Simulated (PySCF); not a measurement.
# CH3N (methanimine): M06-L/cc-pVTZ

What is the energy change on altering one bond length of CH3N (methanimine) at M06-L/cc-pVTZ? Input form: a Python script.

The results are computed with PySCF 2.14.0.

2 further runs of the same task are left out: 2 set aside as unsound or not needed.

**Experimental background.**

From NIST CCCBDB, for the gas: dipole moment 2 D.

How close the calculation comes is told below.

**1. The molecule**

CH3N has 5 atoms, charge 0, and is taken as a singlet. SMILES: `C=N`. The coordinates come from a PBE0-D4/def2-TZVP relaxation.

Bond lengths: C1–N2 1.261 Å, C1–H3 1.096 Å, C1–H4 1.092 Å, N2–H5 1.021 Å. Angles: C1–N2–H5 111.0°, N2–C1–H3 124.9°, N2–C1–H4 118.8°, H3–C1–H4 116.3°.

**2. The energy at M06-L/cc-pVTZ**

Contents of calc.py:

```python
# C=N
from pyscf import gto, dft

mol = gto.Mole()
mol.atom = '''
C     -0.037200    -0.386500     0.038000
N      0.623200     0.654300    -0.225900
H     -1.090200    -0.400600     0.342700
H      0.457500    -1.356900    -0.036200
H      0.046700     1.489800    -0.118600
'''
mol.verbose = 3
mol.max_memory = 1860
mol.spin = 0
mol.basis = 'cc-pvtz'
mol.build()

mf = dft.RKS(mol, xc='m06-l')
mf.conv_tol = 1e-10
mf.grids.level = 5
mf.kernel()
if not mf.converged:
    mf = mf.newton().run(mf.mo_coeff, mf.mo_occ)

e_final = mf.e_tot
print('Final energy', e_final)
```

Run with:

```console
$ OMP_NUM_THREADS=1 python calc.py
```

What it wrote:

```text
converged SCF energy = -94.6469587983297
Final energy -94.6469587983297
```

Run time: 15 s. Hardware: 1 thread of Intel Xeon Platinum 8488C (Sapphire Rapids), shared host; peak memory 0.55 GiB.

**3. The distorted shape**

Contents of input.py:

```python
from pyscf import gto, dft

system = gto.Mole()
system.atom = [
    ('C', (-0.235299, -0.698706, 0.117161)),
    ('N', (0.623200, 0.654300, -0.225900)),
    ('H', (-1.288299, -0.712806, 0.421861)),
    ('H', (0.259401, -1.669106, 0.042961)),
    ('H', (0.046700, 1.489800, -0.118600)),
]
system.charge = 0
system.basis = 'cc-pvtz'
system.verbose = 3
system.max_memory = 1860
system.build()

calc0 = dft.RKS(system)
calc0.xc = 'm06-l'
calc0.grids.level = 5
calc0.conv_tol = 1e-10
calc0.kernel()
if not calc0.converged:
    calc0 = calc0.newton().run(calc0.mo_coeff, calc0.mo_occ)

e_tot = calc0.e_tot
print('E = %.10f Eh' % e_tot)
```

Run with:

```console
$ OMP_NUM_THREADS=1 python input.py
```

What it wrote:

```text
converged SCF energy = -94.5523415273635
E = -94.5523415274 Eh
```

Wall time 17 s (1 thread of Intel Xeon Platinum 8488C (Sapphire Rapids), shared host); peak memory 0.55 GiB.

**4. What came out**

Level: M06-L/cc-pVTZ.

| quantity | value |
| --- | --- |
| first shape: total energy | -94.64696 Eh |
| first shape: dipole moment | 1.87 D |
| first shape: HOMO energy | -6.48 eV |
| first shape: LUMO energy | -1.20 eV |
| first shape: HOMO–LUMO gap | 5.28 eV |
| distorted shape: total energy | -94.55234 Eh |
| distorted shape: dipole moment | 2.19 D |
| distorted shape: HOMO energy | -6.86 eV |
| distorted shape: LUMO energy | -3.28 eV |
| distorted shape: HOMO–LUMO gap | 3.58 eV |
| energy change with the C1–N2 bond stretched from 1.261 to 1.639 Å | 2.575 eV |

What this shows: With the C1–N2 bond stretched from 1.261 to 1.639 Å the energy rises by 2.57 eV (248 kJ/mol). The first shape isn't relaxed at this level, so the change isn't measured from a minimum. The measured dipole moment is 2.00 D (NIST CCCBDB); the computed value is 0.13 D (6 %) too low. Mulliken charges (distorted shape) run from -0.35 on N2 to +0.19 on H5; they depend strongly on the basis.
